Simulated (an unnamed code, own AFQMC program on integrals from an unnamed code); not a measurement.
**AlHO (singlet): AFQMC on the coupled-cluster ladder, aug-cc-pVDZ**

Aim: compute AlHO (singlet) with auxiliary-field quantum Monte Carlo on the same integrals as coupled cluster, and set the energies side by side.

Program: unnamed code, Gaussian basis, and an in-house AFQMC program on its integrals; all values are calculated. Level of theory: aug-cc-pVDZ, frozen cores. These are calculated values, not measurements.

To be run: PBE (unrestricted); r2SCAN (unrestricted); PBE0 (unrestricted); B3LYP (unrestricted); wB97M-V (unrestricted); B2PLYP (unrestricted); CCSD(T) on RHF; CCSDT(Q) on RHF; CCSD(T) on RHF; CCSD(T) on RHF; Phaseless AFQMC, CISD trial on RHF; Phaseless AFQMC, single-determinant trial on RHF; UHF.

1 further run of the same task is left out (it didn't finish).

## 1. The system

The geometry is a PBE0/def2-TZVP stationary point (not a proven minimum).

3 atoms, charge 0, spin multiplicity 1.

Atoms are counted from 1 here; the program's logs count them from 0.

Bond lengths: Al1–O2 1.594 Å, Al1–H3 1.568 Å. Angles: O2–Al1–H3 180.0°.

## 2. PBE (unrestricted)

Contents of in.yaml:

```yaml
crystal:
  periodic: [false, false, false]
  atoms:
    - {symbol: Al, position_ang: [0.000000, 0.000000, 0.008471]}
    - {symbol: O, position_ang: [0.000000, 0.000000, -1.585277]}
    - {symbol: H, position_ang: [0.000000, 0.000000, 1.576806]}
basis:
  gaussian: {orbitals: aug-cc-pVDZ}
magnetization: {spin_polarized: true, initial_magnetization: 0}
hamiltonian: {xc: {name: PBE}}
output: {orbitals: {seedname: orbitals}}
```

Run with:

```sh
dft run in.yaml --threads 1 --pin off --events-out ev --progress --plain --max-ram 1843MiB
```

Standard output:

```text
Functional definition: PBE
  name "PBE"
  cite "Perdew, Burke & Ernzerhof, Phys. Rev. Lett. 77, 3865 (1996) doi:10.1103/PhysRevLett.77.3865"
  parent pbe
  parameter kappa = 0.804
  parameter beta = 0.06672455060314922
  exchange = pbe_x(kappa = kappa, mu = beta*pi^2/3)
  correlation = pbe_c(beta = beta)
553 factors; their error is unknown
mean field evaluation 1: about -8639.9730 eV, gradient 5.7e1 eV
mean field evaluation 2: about -8438.9578 eV, gradient 1.3e2 eV
mean field evaluation 4: about -8652.7089 eV, gradient 1.1e1 eV
mean field evaluation 8: about -8653.8536 eV, gradient 1.4e0 eV
mean field evaluation 16: about -8653.8385 eV, gradient 2.5e-5 eV
mean field -8653.83847133 eV, -318.0226980389 hartree, gradient 2.5e-5 eV, S^2 0.000000; 0 other end points of the search recorded, 0 dependent functions left out
reference -8653.83850382 eV, -318.0226992329 hartree; 11, 11 occupied and 48, 48 virtual orbitals, 553 factors
Total energy: -8653.83850382 eV, -318.0226992329 hartree
```

Run time: 0.75 s. Hardware: 1 thread of Intel Xeon Platinum 8559C (Emerald Rapids), shared host.

From the report: ⟨S²⟩ of the determinant 0.000 (pure singlet: 0.00).

## 3. r2SCAN (unrestricted)

in.yaml: that of step 2 with these lines changed.

```diff
@@ -9,3 +9,2 @@
 magnetization: {spin_polarized: true, initial_magnetization: 0}
-hamiltonian: {xc: {name: PBE}}
-output: {orbitals: {seedname: orbitals}}
+hamiltonian: {xc: {name: r2SCAN}}
```

The command is unchanged.

Standard output:

```text
Functional definition: r2SCAN
  name "r2SCAN"
  cite "Furness, Kaplan, Ning, Perdew & Sun, J. Phys. Chem. Lett. 11, 8208 (2020) doi:10.1021/acs.jpclett.0c02405"
  cite "Furness, Kaplan, Ning, Perdew & Sun, J. Phys. Chem. Lett. 11, 9248 (2020) doi:10.1021/acs.jpclett.0c03077"
  parent r2scan
  parameter k0 = 0.174
  parameter k1 = 0.065
  parameter a1 = 4.9479
  exchange = r2scan_x(k0 = k0, k1 = k1, a1 = a1)
  correlation = r2scan_c
553 factors; their error is unknown
mean field evaluation 1: about -8645.6183 eV, gradient 5.4e1 eV
mean field evaluation 2: about -8453.9541 eV, gradient 1.2e2 eV
mean field evaluation 4: about -8656.8480 eV, gradient 1.2e1 eV
mean field evaluation 8: about -8657.8756 eV, gradient 4.1e-1 eV
mean field evaluation 16: about -8657.8542 eV, gradient 2.4e-6 eV
mean field -8657.85415039 eV, -318.1702715226 hartree, gradient 2.3e-6 eV, S^2 0.000000; 0 other end points of the search recorded, 0 dependent functions left out
reference -8657.85416278 eV, -318.1702719778 hartree; 11, 11 occupied and 48, 48 virtual orbitals, 553 factors
Total energy: -8657.85416278 eV, -318.1702719778 hartree
```

Run time: 1.5 s. Hardware: 1 thread of Intel Xeon Platinum 8559C (Emerald Rapids), shared host.

From the report: ⟨S²⟩ of the determinant 0.000 (pure singlet: 0.00).

## 4. PBE0 (unrestricted)

in.yaml: that of step 3 with these lines changed.

```diff
@@ -9,2 +9,3 @@
 magnetization: {spin_polarized: true, initial_magnetization: 0}
-hamiltonian: {xc: {name: r2SCAN}}
+hamiltonian: {xc: {name: PBE0}}
+output: {orbitals: {seedname: orbitals}}
```

The command is unchanged.

Standard output:

```text
Functional definition: PBE0
  name "PBE0"
  cite "Adamo & Barone, J. Chem. Phys. 110, 6158 (1999) doi:10.1063/1.478522"
  cite "Perdew, Burke & Ernzerhof, Phys. Rev. Lett. 77, 3865 (1996) doi:10.1103/PhysRevLett.77.3865"
  parent pbe
  parameter a = 0.25
  parameter kappa = 0.804
  parameter beta = 0.06672455060314922
  exchange = (1 - a)*pbe_x(kappa = kappa, mu = beta*pi^2/3) + a*exact_x
  correlation = pbe_c(beta = beta)
584 factors; their error is unknown
mean field evaluation 1: about -8643.2252 eV, gradient 5.1e1 eV
mean field evaluation 2: about -8471.8598 eV, gradient 1.3e2 eV
mean field evaluation 4: about -8654.0154 eV, gradient 3.1e0 eV
mean field evaluation 8: about -8654.1047 eV, gradient 3.7e-2 eV
mean field evaluation 16: about -8654.1572 eV, gradient 6.1e-6 eV
mean field -8654.15719983 eV, -318.0344110954 hartree, gradient 6.1e-6 eV, S^2 0.000000; 0 other end points of the search recorded, 0 dependent functions left out
reference -8654.15722336 eV, -318.0344119599 hartree; 11, 11 occupied and 48, 48 virtual orbitals, 584 factors
Total energy: -8654.15722336 eV, -318.0344119599 hartree
```

It took 0.78 s on 1 thread of Intel Xeon Platinum 8559C (Emerald Rapids), shared host.

From the report: ⟨S²⟩ of the determinant 0.000 (pure singlet: 0.00).

## 5. B3LYP (unrestricted)

in.yaml: that of step 4 with these lines changed.

```diff
@@ -9,3 +9,2 @@
 magnetization: {spin_polarized: true, initial_magnetization: 0}
-hamiltonian: {xc: {name: PBE0}}
-output: {orbitals: {seedname: orbitals}}
+hamiltonian: {xc: {name: B3LYP}}
```

Launched as before.

Standard output:

```text
Functional definition: B3LYP
  name "B3LYP"
  cite "Stephens, Devlin, Chabalowski & Frisch, J. Phys. Chem. 98, 11623 (1994) doi:10.1021/j100096a001"
  cite "Becke, Phys. Rev. A 38, 3098 (1988) doi:10.1103/PhysRevA.38.3098"
  cite "Lee, Yang & Parr, Phys. Rev. B 37, 785 (1988) doi:10.1103/PhysRevB.37.785"
  cite "Vosko, Wilk & Nusair, Can. J. Phys. 58, 1200 (1980) doi:10.1139/p80-159"
  parameter a0 = 0.2
  parameter ax = 0.72
  parameter ac = 0.81
  exchange = (1 - a0 - ax)*slater_x + ax*b88_x + a0*exact_x
  correlation = (1 - ac)*vwn_rpa_c + ac*lyp_c
568 factors; their error is unknown
mean field evaluation 1: about -8648.2375 eV, gradient 5.3e1 eV
mean field evaluation 2: about -8466.6731 eV, gradient 1.3e2 eV
mean field evaluation 4: about -8659.9531 eV, gradient 5.2e0 eV
mean field evaluation 8: about -8660.2047 eV, gradient 1.1e-1 eV
mean field evaluation 16: about -8660.2411 eV, gradient 2.9e-6 eV
mean field -8660.24114026 eV, -318.2579917824 hartree, gradient 3.0e-6 eV, S^2 0.000000; 0 other end points of the search recorded, 0 dependent functions left out
reference -8660.24134190 eV, -318.2579991925 hartree; 11, 11 occupied and 48, 48 virtual orbitals, 568 factors
Total energy: -8660.24134190 eV, -318.2579991925 hartree
```

It took 1.1 s on 1 thread of Intel Xeon Platinum 8559C (Emerald Rapids), shared host.

From the report: ⟨S²⟩ of the determinant 0.000 (pure singlet: 0.00).

## 6. wB97M-V (unrestricted)

in.yaml: that of step 5 with these lines changed.

```diff
@@ -9,2 +9,3 @@
 magnetization: {spin_polarized: true, initial_magnetization: 0}
-hamiltonian: {xc: {name: B3LYP}}
+hamiltonian: {xc: {name: wB97M-V}}
+output: {orbitals: {seedname: orbitals}}
```

Same command.

Standard output:

```text
Functional definition: wB97M-V
  name "wB97M-V"
  cite "Mardirossian & Head-Gordon, J. Chem. Phys. 144, 214110 (2016) doi:10.1063/1.4952647"
  cite "Becke, J. Chem. Phys. 107, 8554 (1997) doi:10.1063/1.475007"
  cite "Vydrov & Van Voorhis, J. Chem. Phys. 133, 244103 (2010) doi:10.1063/1.3521275"
  # Of w^i u^j: cxij and so on, Table III.
  parameter omega = 0.3/bohr
  parameter cx = 0.15
  parameter cx01 = 1.007
  parameter cx10 = 0.259
  parameter css00 = 0.443
  parameter css04 = -1.437
  parameter css10 = -4.535
  parameter css20 = -3.390
  parameter css43 = 4.278
  parameter cos00 = 1.000
  parameter cos10 = 1.358
  parameter cos20 = 2.924
  parameter cos21 = -8.812
  parameter cos60 = -1.390
  parameter cos61 = 9.142
  parameter b = 6.0
  parameter c = 0.01
  gx(w, u) = 1 - cx + cx01*u + cx10*w
  gss(w, u) = css00 + css04*u^4 + css10*w + css20*w^2 + css43*w^4*u^3
  gos(w, u) = cos00 + cos10*w + (cos20 + cos21*u)*w^2 + (cos60 + cos61*u)*w^6
  exchange = spin_sum(e_x_unif_sr(omega)*gx(b97_w, b97_u_x)) + cx*exact_x_sr(omega) + exact_x_lr(omega)
  correlation = spin_sum(e_c_pw_mod_same_spin*gss(b97_w, b97_u_same))
      + integral(e_c_pw_mod_opposite_spin*gos(b97_w_opposite, b97_u_opposite)) + vv10(b, c)
560 factors; their error is unknown
221 factors; integrals over basis functions are off by at most 2.1e-5 eV
mean field evaluation 1: about -8648.5829 eV, gradient 4.8e1 eV
mean field evaluation 2: about -8564.3115 eV, gradient 1.3e2 eV
mean field evaluation 4: about -8658.5796 eV, gradient 1.6e0 eV
mean field evaluation 8: about -8658.5934 eV, gradient 1.6e-2 eV
mean field evaluation 16: about -8658.6165 eV, gradient 1.3e-5 eV
mean field -8658.61645244 eV, -318.1982856063 hartree, gradient 1.3e-5 eV, S^2 0.000000; 0 other end points of the search recorded, 0 dependent functions left out
reference -8658.61649068 eV, -318.1982870116 hartree; 11, 11 occupied and 48, 48 virtual orbitals, 560 factors
Total energy: -8658.61649068 eV, -318.1982870116 hartree
```

It took 3.1 s on 1 thread of Intel Xeon Platinum 8559C (Emerald Rapids), shared host.

From the report: ⟨S²⟩ of the determinant 0.000 (pure singlet: 0.00).

## 7. B2PLYP (unrestricted)

in.yaml: that of step 6 with these lines changed.

```diff
@@ -9,3 +9,3 @@
 magnetization: {spin_polarized: true, initial_magnetization: 0}
-hamiltonian: {xc: {name: wB97M-V}}
-output: {orbitals: {seedname: orbitals}}
+hamiltonian: {xc: {name: B2PLYP}}
+correlation: {electrons: outside_noble_gas}
```

Launched as before.

Standard output:

```text
Functional definition: B2PLYP
  name "B2PLYP"
  cite "Grimme, J. Chem. Phys. 124, 034108 (2006) doi:10.1063/1.2148954"
  cite "Becke, Phys. Rev. A 38, 3098 (1988) doi:10.1103/PhysRevA.38.3098"
  cite "Lee, Yang & Parr, Phys. Rev. B 37, 785 (1988) doi:10.1103/PhysRevB.37.785"
  parameter a = 0.53
  parameter c = 0.27
  exchange = (1 - a)*b88_x + a*exact_x
  correlation = (1 - c)*lyp_c + c*(mp2_os + mp2_ss)
575 factors; integrals over basis functions are off by at most 6.6e-4 eV
mean field evaluation 1: about -8643.1990 eV, gradient 4.6e1 eV
mean field evaluation 2: about -8643.1974 eV, gradient 4.6e1 eV
mean field evaluation 4: about -8651.8806 eV, gradient 6.8e0 eV
mean field evaluation 8: about -8652.2984 eV, gradient 2.0e-1 eV
mean field evaluation 16: about -8652.2986 eV, gradient 2.1e-6 eV
mean field evaluation 32: about -8569.4918 eV, gradient 5.2e1 eV
mean field -8652.29861561 eV, -317.9661093850 hartree, gradient 2.1e-6 eV, S^2 0.000000; 0 other end points of the search recorded, 0 dependent functions left out
6 core orbitals not correlated: weight in the atoms' cores, before any rotation towards them, 1.000 or more for the frozen orbitals, at most 0.000 for the correlated occupied ones
reference -8652.29874213 eV, -317.9661140345 hartree; 5, 5 occupied and 48, 48 virtual orbitals, 575 factors
second order -10.03216857 eV of doubles, -0.00000000 eV of singles
Total energy: -8655.00742764 eV, -318.0656563912 hartree
```

It took 1.5 s on 1 thread of Intel Xeon Platinum 8559C (Emerald Rapids), shared host.

From the report: ⟨S²⟩ of the determinant 0.000 (pure singlet: 0.00).

## 8. CCSD(T) on RHF

in.yaml: that of step 7 with these lines changed.

```diff
@@ -8,4 +8,3 @@
   gaussian: {orbitals: aug-cc-pVDZ}
-magnetization: {spin_polarized: true, initial_magnetization: 0}
-hamiltonian: {xc: {name: B2PLYP}}
-correlation: {electrons: outside_noble_gas}
+magnetization: {spin_polarized: false}
+correlation: {method: ccsd_t, electrons: outside_noble_gas, hamiltonian_folder: ham}
```

The command is unchanged.

Standard output:

```text
Functional definition: HF
  name "HF"
  cite "Fock, Z. Phys. 61, 126 (1930) doi:10.1007/BF01340294"
  parent pbe
  exchange = exact_x
  correlation = 0
575 factors; integrals over basis functions are off by at most 6.6e-4 eV
mean field evaluation 1: about -8628.0968 eV, gradient 5.5e1 eV
mean field evaluation 2: about -8628.0973 eV, gradient 5.5e1 eV
mean field evaluation 4: about -8634.9122 eV, gradient 4.7e0 eV
mean field evaluation 8: about -8635.0039 eV, gradient 1.2e-3 eV
mean field evaluation 16: about -8635.0029 eV, gradient 1.8e-1 eV
mean field -8635.00386328 eV, -317.3305389596 hartree, gradient 1.4e-6 eV, S^2 0.000000; 0 other end points of the search recorded, 0 dependent functions left out
6 core orbitals not correlated: weight in the atoms' cores, before any rotation towards them, 1.000 or more for the frozen orbitals, at most 0.000 for the correlated occupied ones
reference -8635.00386328 eV, -317.3305389596 hartree; 5, 5 occupied and 48, 48 virtual orbitals, 575 factors
second order -7.73405815 eV of doubles, -0.00000000 eV of singles
cycle   1  -7.26294070 eV  change    4.7e-1 eV  update   1.5e-1
cycle   2  -7.63808656 eV  change   -3.8e-1 eV  update   7.7e-2
cycle   3  -7.76284200 eV  change   -1.2e-1 eV  update   3.3e-2
cycle   4  -7.76281270 eV  change    2.9e-5 eV  update   1.1e-2
cycle   5  -7.75561743 eV  change    7.2e-3 eV  update   4.0e-3
cycle   6  -7.75735731 eV  change   -1.7e-3 eV  update   1.5e-3
cycle   7  -7.75749651 eV  change   -1.4e-4 eV  update   4.8e-4
cycle   8  -7.75715439 eV  change    3.4e-4 eV  update   1.9e-4
cycle   9  -7.75710394 eV  change    5.0e-5 eV  update   5.5e-5
cycle  10  -7.75712597 eV  change   -2.2e-5 eV  update   2.4e-5
cycle  11  -7.75709583 eV  change    3.0e-5 eV  update   1.3e-5
cycle  12  -7.75708750 eV  change    8.3e-6 eV  update   7.4e-6
perturbative correction -0.34707138 eV, -0.0127546378 hartree
Total energy: -8643.10802215 eV, -317.6283613050 hartree
```

Wall time 0.66 s (1 thread of Intel Xeon Platinum 8559C (Emerald Rapids), shared host).

From the report: correlation -8.1042 eV; T1 0.033; largest double amplitude 0.02.

This run also writes the integrals to the folder ham.

## 9. CCSDT(Q) on RHF

in.yaml: that of step 8 with these lines changed.

```diff
@@ -9,2 +9,2 @@
 magnetization: {spin_polarized: false}
-correlation: {method: ccsd_t, electrons: outside_noble_gas, hamiltonian_folder: ham}
+correlation: {method: ccsdt_q, electrons: outside_noble_gas}
```

Same command.

Standard output:

```text
Functional definition: HF
  name "HF"
  cite "Fock, Z. Phys. 61, 126 (1930) doi:10.1007/BF01340294"
  parent pbe
  exchange = exact_x
  correlation = 0
953 factors; integrals over basis functions are off by at most 1.7e-7 eV
mean field evaluation 1: about -8628.0962 eV, gradient 5.5e1 eV
mean field evaluation 2: about -8628.0974 eV, gradient 5.5e1 eV
mean field evaluation 4: about -8634.9123 eV, gradient 4.7e0 eV
mean field evaluation 8: about -8635.0039 eV, gradient 1.2e-3 eV
mean field evaluation 16: about -8635.0024 eV, gradient 1.8e-1 eV
mean field -8635.00394332 eV, -317.3305419010 hartree, gradient 1.3e-6 eV, S^2 0.000000; 0 other end points of the search recorded, 0 dependent functions left out
6 core orbitals not correlated: weight in the atoms' cores, before any rotation towards them, 1.000 or more for the frozen orbitals, at most 0.000 for the correlated occupied ones
reference -8635.00394332 eV, -317.3305419010 hartree; 5, 5 occupied and 48, 48 virtual orbitals, 953 factors
second order -7.73406926 eV of doubles, -0.00000000 eV of singles
cycle   1  -7.26294222 eV  change    4.7e-1 eV  update   1.7e-1
cycle   2  -7.77890184 eV  change   -5.2e-1 eV  update   1.5e-1
cycle   3  -8.08395372 eV  change   -3.1e-1 eV  update   4.1e-2
cycle   4  -8.16214365 eV  change   -7.8e-2 eV  update   2.3e-2
cycle   5  -8.12064277 eV  change    4.2e-2 eV  update   1.4e-2
cycle   6  -8.11983623 eV  change    8.1e-4 eV  update   5.3e-3
cycle   7  -8.12501372 eV  change   -5.2e-3 eV  update   2.6e-3
cycle   8  -8.12616095 eV  change   -1.1e-3 eV  update   7.6e-4
cycle   9  -8.12606494 eV  change    9.6e-5 eV  update   4.7e-4
cycle  10  -8.12583551 eV  change    2.3e-4 eV  update   1.4e-4
cycle  11  -8.12590964 eV  change   -7.4e-5 eV  update   8.3e-5
cycle  12  -8.12578202 eV  change    1.3e-4 eV  update   3.4e-5
cycle  13  -8.12577813 eV  change    3.9e-6 eV  update   1.5e-5
cycle  14  -8.12576364 eV  change    1.4e-5 eV  update   9.9e-6
cycle  15  -8.12575849 eV  change    5.1e-6 eV  update   3.8e-6
cycle  16  -8.12575989 eV  change   -1.4e-6 eV  update   2.3e-6
cycle  17  -8.12576061 eV  change   -7.2e-7 eV  update   1.3e-6
cycle  18  -8.12576062 eV  change   -1.3e-8 eV  update   7.7e-7
perturbative correction -0.04834468 eV, -0.0017766340 hartree
Total energy: -8643.17804861 eV, -317.6309347301 hartree
```

Wall time 12 s (1 thread of Intel Xeon Platinum 8559C (Emerald Rapids), shared host); peak memory 0.36 GiB.

From the report: correlation -8.1741 eV; T1 0.034; largest double amplitude 0.02.

## 10. CCSD(T) on RHF

in.yaml: that of step 9 with these lines changed.

```diff
@@ -7,4 +7,4 @@
 basis:
-  gaussian: {orbitals: aug-cc-pVDZ}
+  gaussian: {orbitals: "def2-TZVPPD.json"}
 magnetization: {spin_polarized: false}
-correlation: {method: ccsdt_q, electrons: outside_noble_gas}
+correlation: {method: ccsd_t, electrons: outside_noble_gas}
```

The command is unchanged.

Standard output:

```text
Functional definition: HF
  name "HF"
  cite "Fock, Z. Phys. 61, 126 (1930) doi:10.1007/BF01340294"
  parent pbe
  exchange = exact_x
  correlation = 0
612 factors; integrals over basis functions are off by at most 1.6e-3 eV
mean field evaluation 1: about -8629.2144 eV, gradient 5.6e1 eV
mean field evaluation 2: about -8629.2154 eV, gradient 5.6e1 eV
mean field evaluation 4: about -8635.8408 eV, gradient 5.1e0 eV
mean field evaluation 8: about -8635.9388 eV, gradient 1.4e-3 eV
mean field evaluation 16: about -8635.9361 eV, gradient 2.1e-1 eV
mean field -8635.93876653 eV, -317.3648960205 hartree, gradient 3.1e-6 eV, S^2 0.000000; 0 other end points of the search recorded, 0 dependent functions left out
6 core orbitals not correlated: weight in the atoms' cores, before any rotation towards them, 1.000 or more for the frozen orbitals, at most 0.000 for the correlated occupied ones
reference -8635.93876653 eV, -317.3648960205 hartree; 5, 5 occupied and 94, 94 virtual orbitals, 612 factors
second order -9.00128314 eV of doubles, -0.00000000 eV of singles
cycle   1  -8.44498665 eV  change    5.6e-1 eV  update   1.4e-1
cycle   2  -8.82150858 eV  change   -3.8e-1 eV  update   7.4e-2
cycle   3  -8.95406206 eV  change   -1.3e-1 eV  update   3.0e-2
cycle   4  -8.94744646 eV  change    6.6e-3 eV  update   1.1e-2
cycle   5  -8.94107288 eV  change    6.4e-3 eV  update   3.8e-3
cycle   6  -8.94301946 eV  change   -1.9e-3 eV  update   1.5e-3
cycle   7  -8.94277689 eV  change    2.4e-4 eV  update   4.6e-4
cycle   8  -8.94247253 eV  change    3.0e-4 eV  update   1.7e-4
cycle   9  -8.94248111 eV  change   -8.6e-6 eV  update   4.7e-5
cycle  10  -8.94249640 eV  change   -1.5e-5 eV  update   1.7e-5
cycle  11  -8.94247479 eV  change    2.2e-5 eV  update   6.2e-6
cycle  12  -8.94246791 eV  change    6.9e-6 eV  update   3.0e-6
perturbative correction -0.45341273 eV, -0.0166626107 hartree
Total energy: -8645.33464718 eV, -317.7101882655 hartree
```

It took 1.9 s on 1 thread of Intel Xeon Platinum 8559C (Emerald Rapids), shared host; peak memory 0.29 GiB.

From the report: correlation -9.3959 eV; T1 0.030; largest double amplitude 0.03.

## 11. CCSD(T) on RHF

in.yaml: that of step 10 with these lines changed.

```diff
@@ -7,3 +7,3 @@
 basis:
-  gaussian: {orbitals: "def2-TZVPPD.json"}
+  gaussian: {orbitals: "def2-QZVPPD.json"}
 magnetization: {spin_polarized: false}
```

The command is unchanged.

Standard output:

```text
Functional definition: HF
  name "HF"
  cite "Fock, Z. Phys. 61, 126 (1930) doi:10.1007/BF01340294"
  parent pbe
  exchange = exact_x
  correlation = 0
1034 factors; integrals over basis functions are off by at most 1.2e-3 eV
mean field evaluation 1: about -8629.3238 eV, gradient 5.7e1 eV
mean field evaluation 2: about -8629.3245 eV, gradient 5.7e1 eV
mean field evaluation 4: about -8636.1055 eV, gradient 5.3e0 eV
mean field evaluation 8: about -8636.2091 eV, gradient 1.6e-3 eV
mean field evaluation 16: about -8636.2075 eV, gradient 2.3e-1 eV
mean field -8636.20910729 eV, -317.3748308600 hartree, gradient 1.9e-6 eV, S^2 0.000000; 0 other end points of the search recorded, 0 dependent functions left out
6 core orbitals not correlated: weight in the atoms' cores, before any rotation towards them, 1.000 or more for the frozen orbitals, at most 0.000 for the correlated occupied ones
reference -8636.20910729 eV, -317.3748308600 hartree; 5, 5 occupied and 164, 164 virtual orbitals, 1034 factors
second order -9.62535672 eV of doubles, -0.00000000 eV of singles
cycle   1  -8.96989522 eV  change    6.6e-1 eV  update   1.4e-1
cycle   2  -9.34761327 eV  change   -3.8e-1 eV  update   7.4e-2
cycle   3  -9.47899174 eV  change   -1.3e-1 eV  update   2.8e-2
cycle   4  -9.47294989 eV  change    6.0e-3 eV  update   1.1e-2
cycle   5  -9.46685237 eV  change    6.1e-3 eV  update   3.7e-3
cycle   6  -9.46857356 eV  change   -1.7e-3 eV  update   1.5e-3
cycle   7  -9.46830875 eV  change    2.6e-4 eV  update   4.5e-4
cycle   8  -9.46800815 eV  change    3.0e-4 eV  update   1.7e-4
cycle   9  -9.46801245 eV  change   -4.3e-6 eV  update   4.7e-5
cycle  10  -9.46802676 eV  change   -1.4e-5 eV  update   1.7e-5
cycle  11  -9.46800768 eV  change    1.9e-5 eV  update   6.7e-6
cycle  12  -9.46800087 eV  change    6.8e-6 eV  update   3.1e-6
perturbative correction -0.49424890 eV, -0.0181633122 hartree
Total energy: -8646.17135706 eV, -317.7409367864 hartree
```

It took 11 s on 1 thread of Intel Xeon Platinum 8559C (Emerald Rapids), shared host; peak memory 1.1 GiB.

From the report: correlation -9.9622 eV; T1 0.028; largest double amplitude 0.02.

(Part 1 of 2 ends here.)
